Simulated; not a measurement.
**C₃H₅F₃: a spread of methods and bases**

How do the results and run time of C₃H₅F₃ respond when the settings are drawn wide?

Method: the settings change from run to run; program: unnamed code, Gaussian basis.

### 1 The molecule

The structure was relaxed beforehand with PBE0-D4 in a triple-zeta def2 set.

SMILES `CC(F)C(F)F`, 11 atoms, charge 0, spin multiplicity 1.

Atoms are counted from 1 here; the program's logs count them from 0.

Bond lengths: C1–C2 1.504 Å, C1–H7 1.090 Å, C1–H8 1.090 Å, C1–H9 1.091 Å, C2–F3 1.384 Å, C2–C4 1.518 Å, C2–H10 1.096 Å, C4–F5 1.357 Å, C4–F6 1.352 Å, C4–H11 1.094 Å. Angles: C2–C1–H7 110.5°, C2–C1–H8 109.7°, C2–C1–H9 110.0°, H7–C1–H8 109.1°, H7–C1–H9 108.9°, H8–C1–H9 108.7°, C1–C2–F3 110.1°, C1–C2–C4 113.7°, C1–C2–H10 111.4°, F3–C2–C4 106.8°, F3–C2–H10 107.4°, C4–C2–H10 107.1°, C2–C4–F5 108.9°, C2–C4–F6 111.1°, C2–C4–H11 112.1°, F5–C4–F6 107.7°, F5–C4–H11 108.8°, F6–C4–H11 108.1°.

### 2 r2SCAN0/def2-TZVPD

Options: atoms shaken by 0.08 Å, finite nuclei, D3(BJ) dispersion.

File in.yaml:

```yaml
crystal:
  periodic: [false, false, false]
  atoms:
    - {symbol: C, position_ang: [-0.125797, 1.319628, -0.596333]}
    - {symbol: C, position_ang: [0.151102, -0.019914, -0.390553]}
    - {symbol: F, position_ang: [1.407917, -0.533253, -0.870154]}
    - {symbol: C, position_ang: [0.097206, -1.034852, 0.939468]}
    - {symbol: F, position_ang: [-1.431254, -1.006878, 1.305337]}
    - {symbol: F, position_ang: [0.747981, -0.433207, 1.701579]}
    - {symbol: H, position_ang: [0.474623, 1.550314, 0.130008]}
    - {symbol: H, position_ang: [-0.093535, 1.577304, -1.544764]}
    - {symbol: H, position_ang: [-1.072182, 1.325285, -0.013343]}
    - {symbol: H, position_ang: [-0.608178, -0.890458, -1.086395]}
    - {symbol: H, position_ang: [0.302695, -1.839989, 0.926043]}
basis:
  gaussian: {orbitals: def2-TZVPD, nuclear_model: gaussian}
hamiltonian: {xc: {name: r2SCAN0}, dispersion: d3bj}
```

Started as:

```console
> dft run in.yaml --threads 4 --pin off --events-out ev --progress --plain --max-ram 10444MiB
```

What it wrote:

```text
Warning: the engine holds no damping parameters fitted to this dispersion correction and functional, so the run takes those fitted to r2scan0 beside the three-body term, which d3bj leaves out (hamiltonian.dispersion, under Limitations)
Functional definition: r2SCAN0
  name "r2SCAN0"
  cite "Bursch, Neugebauer, Ehlert & Grimme, J. Chem. Phys. 156, 134105 (2022) doi:10.1063/5.0086040"
  cite "Furness, Kaplan, Ning, Perdew & Sun, J. Phys. Chem. Lett. 11, 8208 (2020) doi:10.1021/acs.jpclett.0c02405"
  cite "Furness, Kaplan, Ning, Perdew & Sun, J. Phys. Chem. Lett. 11, 9248 (2020) doi:10.1021/acs.jpclett.0c03077"
  parent r2scan
  parameter a = 0.25
  parameter k0 = 0.174
  parameter k1 = 0.065
  parameter a1 = 4.9479
  exchange = (1 - a)*r2scan_x(k0 = k0, k1 = k1, a1 = a1) + a*exact_x
  correlation = r2scan_c
1368 factors; their error is unknown
mean field evaluation 1: about -11329.2737 eV, gradient 5.4e1 eV
mean field evaluation 2: about -11329.3027 eV, gradient 5.4e1 eV
mean field evaluation 4: about -11334.6487 eV, gradient 2.9e0 eV
mean field evaluation 8: about -11334.6662 eV, gradient 4.6e-2 eV
mean field evaluation 16: about -11334.6720 eV, gradient 2.1e-4 eV
mean field -11334.67199382 eV, -416.5415128563 hartree, gradient 1.3e-5 eV, S^2 0.000000; 0 other end points of the search recorded, 0 dependent functions left out
reference -11334.67200967 eV, -416.5415134388 hartree; 25, 25 occupied and 251, 251 virtual orbitals, 1368 factors
Total energy: -11334.72749992 eV, -416.5435526678 hartree
```

It took 7.5 s on 4 threads of Arm Neoverse V1, shared host; peak memory 0.61 GiB.

### 3 revPBE0/pcseg-2

Options: unrestricted orbitals, atoms shaken by 0.03 Å, D3(BJ) dispersion.

File in.yaml:

```yaml
crystal:
  periodic: [false, false, false]
  atoms:
    - {symbol: C, position_ang: [-0.097963, 1.152529, -0.562271]}
    - {symbol: C, position_ang: [0.096928, -0.254307, -0.525443]}
    - {symbol: F, position_ang: [1.383667, -0.645347, -0.938460]}
    - {symbol: C, position_ang: [0.034441, -0.983679, 0.866605]}
    - {symbol: F, position_ang: [-1.285117, -0.838778, 1.184641]}
    - {symbol: F, position_ang: [0.786777, -0.293078, 1.782360]}
    - {symbol: H, position_ang: [0.604085, 1.691653, 0.081135]}
    - {symbol: H, position_ang: [0.008729, 1.508247, -1.577604]}
    - {symbol: H, position_ang: [-1.109393, 1.378123, -0.168684]}
    - {symbol: H, position_ang: [-0.632556, -0.839476, -1.160837]}
    - {symbol: H, position_ang: [0.257400, -1.977652, 0.936400]}
basis:
  gaussian: {orbitals: pcseg-2}
magnetization: {spin_polarized: true, initial_magnetization: 0}
hamiltonian: {xc: {name: revPBE0}, dispersion: d3bj}
output: {forces: true}
```

The command is unchanged.

What it wrote, shortened:

```text
Functional definition: revPBE0
  name "revPBE0"
  cite "Zhang & Yang, Phys. Rev. Lett. 80, 890 (1998) doi:10.1103/PhysRevLett.80.890"
  cite "Adamo & Barone, J. Chem. Phys. 110, 6158 (1999) doi:10.1063/1.478522"
  cite "Perdew, Burke & Ernzerhof, Phys. Rev. Lett. 77, 3865 (1996) doi:10.1103/PhysRevLett.77.3865"
[...]
1205 factors; their error is unknown
[...]
mean field -11342.05537231 eV, -416.8128470112 hartree, gradient 3.9e-5 eV, S^2 0.000000; 0 other end points of the search recorded, 0 dependent functions left out
[...]
reference -11342.05541362 eV, -416.8128485294 hartree; 25, 25 occupied and 225, 225 virtual orbitals, 1205 factors
Total energy: -11342.46692816 eV, -416.8279714096 hartree
Atom 0 at    -0.097963     1.152529    -0.562271 Å, force    -0.730533     2.519868     0.864686 eV/Å
Atom 1 at     0.096928    -0.254307    -0.525443 Å, force     0.972601    -5.358441     0.515916 eV/Å
Atom 2 at     1.383667    -0.645347    -0.938460 Å, force     0.088251     0.514341    -0.703237 eV/Å
Atom 3 at     0.034441    -0.983679     0.866605 Å, force    -1.544119     4.849432    -0.699548 eV/Å
Atom 4 at    -1.285117    -0.838778     1.184641 Å, force    -0.415767    -0.230756     0.930087 eV/Å
Atom 5 at     0.786777    -0.293078     1.782360 Å, force    -0.327460    -0.464413    -0.232140 eV/Å
Atom 6 at     0.604085     1.691653     0.081135 Å, force     0.045205    -0.132056    -0.125689 eV/Å
Atom 7 at     0.008729     1.508247    -1.577604 Å, force    -0.124983     0.214480    -0.248836 eV/Å
Atom 8 at    -1.109393     1.378123    -0.168684 Å, force     0.413991    -0.008753    -0.428904 eV/Å
Atom 9 at    -0.632556    -0.839476    -1.160837 Å, force     0.665809     0.742845     0.409028 eV/Å
Atom 10 at     0.257400    -1.977652     0.936400 Å, force     0.957005    -2.646547    -0.281363 eV/Å
Dipole moment:    -0.228335     0.007751    -0.222565 e Å
```

Wall time 7.5 s (4 threads of Arm Neoverse V1, shared host); peak memory 0.77 GiB.

Largest force 5.470 eV/Å, dipole 1.53 D, ⟨S²⟩ 0.000.

### 4 wB97/def2-TZVPP

Set apart from the defaults: atoms shaken by 0.08 Å, high accuracy, the search for lower states set to off.

File in.yaml:

```yaml
crystal:
  periodic: [false, false, false]
  atoms:
    - {symbol: C, position_ang: [-0.184556, 1.002383, -0.602278]}
    - {symbol: C, position_ang: [0.110420, -0.189499, -0.569865]}
    - {symbol: F, position_ang: [1.425222, -0.635870, -0.798470]}
    - {symbol: C, position_ang: [-0.080044, -0.979376, 0.924023]}
    - {symbol: F, position_ang: [-1.343936, -0.867724, 1.276582]}
    - {symbol: F, position_ang: [0.750471, -0.303700, 1.665356]}
    - {symbol: H, position_ang: [0.562567, 1.588199, 0.191062]}
    - {symbol: H, position_ang: [-0.082761, 1.470672, -1.485742]}
    - {symbol: H, position_ang: [-1.116778, 1.312057, -0.261760]}
    - {symbol: H, position_ang: [-0.631042, -0.875883, -1.113746]}
    - {symbol: H, position_ang: [0.351017, -2.002587, 0.876936]}
basis:
  gaussian: {orbitals: def2-TZVPP}
hamiltonian: {xc: {name: wB97}}
accuracy: high
scf: {lower_state_search: off}
```

The command is unchanged.

What it wrote, shortened:

```text
Functional definition: wB97
  name "wB97"
  cite "Chai & Head-Gordon, J. Chem. Phys. 128, 084106 (2008) doi:10.1063/1.2834918"
  cite "Becke, J. Chem. Phys. 107, 8554 (1997) doi:10.1063/1.475007"
[...]
  # The coefficients of nought are those of the uniform gas.
[...]
      + integral(e_c_pw_opposite_spin*poly(b97_u_opposite, 1, cos1, cos2, cos3, cos4))
[...]
4567 factors; integrals over basis functions are off by at most 1.2e-8 eV
680 factors; integrals over basis functions are off by at most 2.7e-9 eV
[...]
mean field -11343.23713652 eV, -416.8562760448 hartree, gradient 3.2e-8 eV, S^2 0.000000; 0 other end points of the search recorded, 0 dependent functions left out
reference -11343.23713559 eV, -416.8562760107 hartree; 25, 25 occupied and 231, 231 virtual orbitals, 4567 factors
Total energy: -11343.23713559 eV, -416.8562760107 hartree
Checks for a lower state left out: stability, starts, cluster_reference, orbital_swaps, neighbouring_geometries, increment
```

Wall time 25 s (4 threads of Arm Neoverse V1, shared host); peak memory 1.7 GiB.

### 5 PBE-QIDH/aug-cc-pVTZ

Set apart from the defaults: multiplicity 3.

File in.yaml:

```yaml
crystal:
  periodic: [false, false, false]
  atoms:
    - {symbol: C, position_ang: [-0.101428, 1.165709, -0.532037]}
    - {symbol: C, position_ang: [0.121699, -0.321255, -0.508343]}
    - {symbol: F, position_ang: [1.396389, -0.619213, -0.957788]}
    - {symbol: C, position_ang: [-0.010770, -0.936572, 0.872519]}
    - {symbol: F, position_ang: [-1.308095, -0.862011, 1.263832]}
    - {symbol: F, position_ang: [0.731552, -0.261990, 1.779066]}
    - {symbol: H, position_ang: [0.626260, 1.670678, 0.103384]}
    - {symbol: H, position_ang: [-0.002020, 1.536329, -1.552557]}
    - {symbol: H, position_ang: [-1.105318, 1.398103, -0.172370]}
    - {symbol: H, position_ang: [-0.586169, -0.841915, -1.162616]}
    - {symbol: H, position_ang: [0.303302, -1.984862, 0.887409]}
basis:
  gaussian: {orbitals: aug-cc-pVTZ}
magnetization: {spin_polarized: true, initial_magnetization: 2}
hamiltonian: {xc: {name: PBE-QIDH}}
output: {forces: true}
```

Launched as before.

What it wrote, shortened:

```text
Functional definition: PBE-QIDH
  name "PBE-QIDH"
  cite "Brémond, Sancho-García, Pérez-Jiménez & Adamo, J. Chem. Phys. 141, 031101 (2014) doi:10.1063/1.4890314"
  cite "Perdew, Burke & Ernzerhof, Phys. Rev. Lett. 77, 3865 (1996) doi:10.1103/PhysRevLett.77.3865"
[...]
2304 factors; integrals over basis functions are off by at most 9.4e-4 eV
[...]
mean field -11312.76000079 eV, -415.7362619649 hartree, gradient 4.1e-6 eV, S^2 2.008293; 6 other end points of the search recorded, 0 dependent functions left out
6 core orbitals not correlated: weight in the atoms' cores, before any rotation towards them, 1.000 or more for the frozen orbitals, at most 0.000 for the correlated occupied ones
reference -11312.76001838 eV, -415.7362626113 hartree; 20, 18 occupied and 365, 367 virtual orbitals, 2304 factors
second order -39.73109221 eV of doubles, -0.00000000 eV of singles
[...]
Atom 1 at     0.121699    -0.321255    -0.508343 Å, force     2.784919     2.045794    -4.642877 eV/Å
Atom 2 at     1.396389    -0.619213    -0.957788 Å, force    -1.924601     0.325824     1.015955 eV/Å
Atom 3 at    -0.010770    -0.936572     0.872519 Å, force    -2.324282     1.316240     5.895506 eV/Å
Atom 4 at    -1.308095    -0.862011     1.263832 Å, force     2.251605    -0.052033    -1.070804 eV/Å
Atom 5 at     0.731552    -0.261990     1.779066 Å, force    -0.759786    -1.047494    -1.438447 eV/Å
Atom 6 at     0.626260     1.670678     0.103384 Å, force    -0.119091     0.139576    -0.243981 eV/Å
Atom 7 at    -0.002020     1.536329    -1.552557 Å, force     0.170955    -0.452310    -0.478848 eV/Å
Atom 8 at    -1.105318     1.398103    -0.172370 Å, force     0.074301    -0.187448    -0.011758 eV/Å
Atom 9 at    -0.586169    -0.841915    -1.162616 Å, force    -0.523415    -1.103865     0.087341 eV/Å
Atom 10 at     0.303302    -1.984862     0.887409 Å, force     0.352015    -0.919319    -0.849243 eV/Å
Dipole moment:     0.328639     1.043950     0.457055 e Å
```

Wall time 3.7 min (4 threads of Arm Neoverse V1, shared host); peak memory 2.8 GiB.

Largest force 6.472 eV/Å, dipole 5.70 D, ⟨S²⟩ 2.008.

### 6 PBEsol/aug-pcseg-2

Options: D3(BJ) dispersion.

in.yaml: that of step 5 with these lines changed.

```diff
@@ -15,5 +15,3 @@
 basis:
-  gaussian: {orbitals: aug-cc-pVTZ}
-magnetization: {spin_polarized: true, initial_magnetization: 2}
-hamiltonian: {xc: {name: PBE-QIDH}}
-output: {forces: true}
+  gaussian: {orbitals: aug-pcseg-2}
+hamiltonian: {xc: {name: PBEsol}, dispersion: d3bj}
```

The command is unchanged.

What it wrote:

```text
Functional definition: PBEsol
  name "PBEsol"
  cite "Perdew et al., Phys. Rev. Lett. 100, 136406 (2008) doi:10.1103/PhysRevLett.100.136406"
  cite "Perdew, Burke & Ernzerhof, Phys. Rev. Lett. 77, 3865 (1996) doi:10.1103/PhysRevLett.77.3865"
  parent pbesol
  exchange = pbesol_x
  correlation = pbesol_c
1506 factors; their error is unknown
mean field evaluation 1: about -11288.7902 eV, gradient 6.7e1 eV
mean field evaluation 2: about -11277.8821 eV, gradient 9.0e1 eV
mean field evaluation 4: about -11298.6581 eV, gradient 7.4e0 eV
mean field evaluation 8: about -11298.7309 eV, gradient 2.3e-1 eV
mean field evaluation 16: about -11298.6600 eV, gradient 3.8e-4 eV
mean field -11298.65995422 eV, -415.2180948107 hartree, gradient 4.1e-5 eV, S^2 0.000000; 0 other end points of the search recorded, 0 dependent functions left out
reference -11298.66001986 eV, -415.2180972231 hartree; 25, 25 occupied and 366, 366 virtual orbitals, 1506 factors
Total energy: -11298.72300716 eV, -415.2204119636 hartree
```

Wall time 6 s (4 threads of Arm Neoverse V1, shared host); peak memory 0.69 GiB.

(Part 1 of 2 ends here.)
